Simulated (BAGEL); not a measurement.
**CS (carbon monosulfide) at HF/STO-3G (density fitting with qzvpp-jkfit)**

Aim: the vertical singlet–triplet gap of CS (carbon monosulfide) at HF/STO-3G (density fitting with qzvpp-jkfit), from 2 runs. 

The results are computed with BAGEL 1.2.2.

**Experimental background.**

From NIST CCCBDB, for the gas: dipole moment 1.98 D.

The session ends by setting its results against them.

## (1) The molecule

The species is CS (2 atoms), typed as a singlet with charge 0. As SMILES, `[C-]#[S+]`. The bond length is the measured one.

Bond lengths: C1–S2 1.535 Å.

## (2) A single-point energy at HF/STO-3G (density fitting with qzvpp-jkfit)

hf.json reads:

```json
{ "bagel" : [

{
  "title" : "molecule",
  "basis" : "sto-3g",
  "df_basis" : "qzvpp-jkfit",
  "angstrom" : true,
  "geometry" : [
    { "atom" : "C", "xyz" : [       0.000000,       0.000000,       0.000000 ] },
    { "atom" : "S", "xyz" : [       0.000000,       0.000000,       1.534941 ] }
  ]
},

{
  "title" : "hf"
},

{
  "title" : "print",
  "file" : "orbitals.molden",
  "orbitals" : true
}

]}
```

Launch:

```sh
$ BAGEL_NUM_THREADS=1 BAGEL hf.json > hf.out
```

Standard output:

```text
* using 1 threads per process

  ===============================================================
  ===============================================================

  *** Geometry ***

  { "atom" : "C", "xyz" : [      0.000000,      0.000000,      0.000000 ] },
  { "atom" : "S", "xyz" : [      0.000000,      0.000000,      2.900618 ] },

  Number of auxiliary basis functions:      203

  Since a DF basis is specified, we compute 2- and 3-index integrals:
    o Being stored without compression. Storage requirement is 0.000 GB

  Number of basis functions:       14
  Number of electrons      :       22

    * METHOD: MOLECULE                             0.04

  *** RHF ***

  === Nuclear Repulsion ===
    33.0963940792

      * DIIS with orbital gradients will be used.

  === RHF iteration (sto-3g) ===
      0       -430.45713926          0.01577806           0.00
      1       -430.45821130          0.01665233           0.00
      2       -430.47136353          0.00102616           0.00
      3       -430.47158445          0.00032467           0.00
      4       -430.47160656          0.00002212           0.00
      5       -430.47160667          0.00000458           0.00
      6       -430.47160667          0.00000007           0.00
      7       -430.47160667          0.00000001           0.00
    * SCF iteration converged.

    * Permanent dipole moment:
           (   -0.000000,    -0.000000,    -0.366950) a.u.

    * METHOD: HF                                   0.06

    * METHOD: PRINT                                0.00

  ===============================================================
```

Run time: 0.26 s. Hardware: 1 thread of Arm Neoverse N1, shared host.

## (3) The triplet

calc.json reads:

```json
{ "bagel" : [

{
  "title" : "molecule",
  "basis" : "sto-3g",
  "df_basis" : "qzvpp-jkfit",
  "angstrom" : "true",
  "geometry" : [
    { "atom" : "C", "xyz" : [       0.000000,       0.000000,       0.000000 ] },
    { "atom" : "S", "xyz" : [       0.000000,       0.000000,       1.534941 ] }
  ]
},

{ "title" : "uhf", "nopen" : 2 },

{ "title" : "print", "file" : "orbitals.molden", "orbitals" : "true" }

]}
```

Launch:

```sh
$ BAGEL_NUM_THREADS=1 BAGEL calc.json > calc.out
```

Standard output:

```text
* using 1 threads per process

  ===============================================================
  ===============================================================

  *** Geometry ***

  { "atom" : "C", "xyz" : [      0.000000,      0.000000,      0.000000 ] },
  { "atom" : "S", "xyz" : [      0.000000,      0.000000,      2.900618 ] },

  Number of auxiliary basis functions:      203

  Since a DF basis is specified, we compute 2- and 3-index integrals:
    o Being stored without compression. Storage requirement is 0.000 GB

  Number of basis functions:       14
  Number of electrons      :       22

    * METHOD: MOLECULE                             0.04

  *** Open-shell HF ***

  === Nuclear Repulsion ===
    33.0963940792

      * DIIS with orbital gradients will be used.

  === UHF iteration (sto-3g) ===
      0       -430.34315060          0.02282563           0.00
      1       -430.36244126          0.01267336           0.00
      2       -430.37063985          0.01044984           0.00
      3       -430.37414741          0.00626781           0.00
      4       -430.38334709          0.00259022           0.00
      5       -430.39094867          0.00243782           0.00
      6       -430.40048863          0.00104185           0.00
      7       -430.40091442          0.00101596           0.00
      8       -430.40094813          0.00085064           0.00
      9       -430.40138049          0.00021125           0.00
     10       -430.40140064          0.00004628           0.00
     11       -430.40140122          0.00000903           0.00
     12       -430.40140133          0.00000166           0.00
     13       -430.40140133          0.00000027           0.00
     14       -430.40140133          0.00000006           0.00
     15       -430.40140133          0.00000002           0.00
     16       -430.40140133          0.00000000           0.00
    * SCF iteration converged.

    * S^2 (UHF) is 2.5042

    * Permanent dipole moment:
           (    0.000000,     0.000000,     0.185561) a.u.

    * METHOD: UHF                                  0.10

    * METHOD: PRINT                                0.00

  ===============================================================
```

Wall time 0.3 s (1 thread of Arm Neoverse N1, shared host).

## (4) What came out

At HF/STO-3G (density fitting with qzvpp-jkfit):

| quantity | value |
| --- | --- |
| singlet: total energy | -430.47161 Eh |
| singlet: dipole moment | 0.93 D |
| singlet: HOMO energy | -9.27 eV |
| singlet: LUMO energy | 6.84 eV |
| singlet: HOMO–LUMO gap | 16.11 eV |
| triplet: total energy | -430.40140 Eh |
| triplet: dipole moment | 0.47 D |
| triplet: ⟨S²⟩ | 2.504 |
| vertical energy of the triplet above the singlet | 1.910 eV |

**Reading.** At this shape the triplet lies 1.91 eV (44 kcal/mol) above the singlet. At HF/STO-3G: Experiment gives 1.98 D for the dipole moment (NIST CCCBDB), so the computed value is 1.05 D (53 %) too low. ⟨S²⟩ (triplet) is 2.50 where a pure triplet has 2.00: the reference is spin-contaminated.
